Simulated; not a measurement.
InSb:
```yaml
crystal:
  lattice:
    - [0.00000, 3.25957, 3.25957]
    - [3.25957, 0.00000, 3.25957]
    - [3.25957, 3.25957, 0.00000]
  atoms:
    - { symbol: In, position: [0.00000, 0.00000, 0.00000] }
    - { symbol: Sb, position: [0.75000, 0.75000, 0.75000] }
```

Relaxed with PBEsol. PBEsol in a plane-wave PAW code gives no gap.

**Question.** What gap does HSE06 give on the same cell (PAW)?

**Answer.** 0.37 eV. The hybrid was solved on a coarser mesh and at special points; the gap given is the minimum over both. On such a mesh it can open a false gap in a semimetal.

```csv
k,v1 PBEsol,c1 PBEsol,v1 HSE06,c1 HSE06
Γ,0.00,0.00,0.00,0.37
X,-2.21,1.29,?,?
L,-0.98,0.44,?,?
W,-2.68,3.42,?,?
K,-1.87,1.57,?,?
```

**Question.** Top valence (v1) and lowest conduction level (c1) in eV from each method's valence maximum (which need not be a listed point): supply the withheld HSE06 values.

**Answer.** 
- L, v1 HSE06: -1.06
- L, c1 HSE06: 1.08
- K, v1 HSE06: -2.03
- K, c1 HSE06: 2.17
- W, v1 HSE06: -2.87
- W, c1 HSE06: 4.22
- X, v1 HSE06: -2.40
- X, c1 HSE06: 1.87

Cost on shared cores: the PBEsol run (SCF on a 11×11×11 mesh, then bands and DOS) around 40 core-seconds (rough), the HSE06 run (SCF on 6×6×6, then a few points) roughly 60 core-seconds; the tasks are unlike.

Space group F-43m (zinc blende). Symmetry was held in the PBEsol relaxation. The measured gap is 0.26 eV (E0, Γ; static lattice; as given in arXiv:2302.06325), which this level misses. Spin–orbit coupling is left out wherever it is not named.

Potentials: the earlier of the program's two PAW sets. The files were generated under PBE; for other functionals the program regenerates the frozen cores, and for LDA and PBEsol the local potential too.
